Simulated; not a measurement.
Rock-salt RbI was calculated with PBE (plane waves, PAW).

Run with plane-wave cutoff 520 eV, 8×8×8 k mesh, Fermi–Dirac smearing 0.01 eV, scalar-relativistic PAW data made under PBE.

Energies at three volumes about the minimum:

| V (Å³/atom) | E − E_lowest (meV/atom) |
|---|---|
| 51.423 | 0.65 |
| 52.473 | 0.00 |
| 53.522 | 0.58 |

Problem. Fit a parabola by hand: where is the minimum, what lattice constant follows, and what is the bulk modulus?

Solution. Slopes: (0.00 − 0.65)/(52.473 − 51.423) = -0.619 and (0.58 − 0.00)/(53.522 − 52.473) = 0.553 meV/Å³. Curvature E″ = 2 × (0.553 − (-0.619))/(53.522 − 51.423) = 1.117 meV/Å⁶. From the middle of the first interval, the slope vanishes at V0 = 51.9480 − (-0.619)/1.117 = 52.502 Å³/atom. B = V0 E″ = 52.502 × 1.117 meV/Å³ × 0.1602 GPa per meV/Å³ = 9.40 GPa. With 8 atoms in the cube, a = (8 × 52.502)^(1/3) = 7.489 Å. The full Birch–Murnaghan fit to all volumes gives V0 = 52.483 Å³/atom and B0 = 9.4 GPa.

Measured, for comparison: bulk modulus 13.1 GPa (4 K, no zero-point or thermal correction; as tabulated in Doll and Stoll (1998), arXiv:cond-mat/9801031); lattice constant a 7.263 Å (low temperature, no zero-point or thermal correction; as tabulated in Doll and Stoll (1998), arXiv:cond-mat/9801031). Computed less measured: bulk modulus -28 %.
